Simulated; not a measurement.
InSb:
```xyz
2
Lattice="0.0000 3.3177 3.3177 3.3177 0.0000 3.3177 3.3177 3.3177 0.0000" Properties=species:S:1:pos:R:3 pbc="T T T"
In     0.0000     0.0000     0.0000
Sb     4.9765     4.9765     4.9765
```

Relaxed with PBE. Special points in fractions of this cell's reciprocal vectors: Γ (0.000, 0.000, 0.000); X (0.500, 0.000, 0.500); U (0.625, 0.250, 0.625); K (0.375, 0.375, 0.750); L (0.500, 0.500, 0.500); W (0.500, 0.250, 0.750).

Problem. List the band energies nearest the Fermi level at these points for DFT-PBE with spin–orbit coupling with PAW potentials.

Solution. In eV from the Fermi level; about four levels below and three above (degenerate sets whole), none deeper than 8.9 eV; points with the same levels are listed once.

```
k                    below                above
-  -----------------------  -------------------
Γ  -0.81 -0.81 -0.72 -0.72  0.00 0.00 0.00 0.00
X  -2.37 -2.37 -2.19 -2.19  1.14 1.14 1.24 1.24
U  -3.13 -2.98 -1.97 -1.95       1.40 1.43 3.28
L  -1.37 -1.37 -0.92 -0.92  0.19 0.19 3.47 3.47
W  -2.99 -2.70 -2.69 -2.63       2.81 3.19 3.72
```

Space group F-43m (zinc blende). The cell was relaxed with PBE under the symmetry of its start. The measured gap is 0.26 eV (E0, Γ; static lattice; as given in arXiv:2302.06325), which this level misses. The Fermi level of a semimetal is unsure by some 0.05 eV on such meshes.

Potentials: the earlier of the program's two PAW sets.
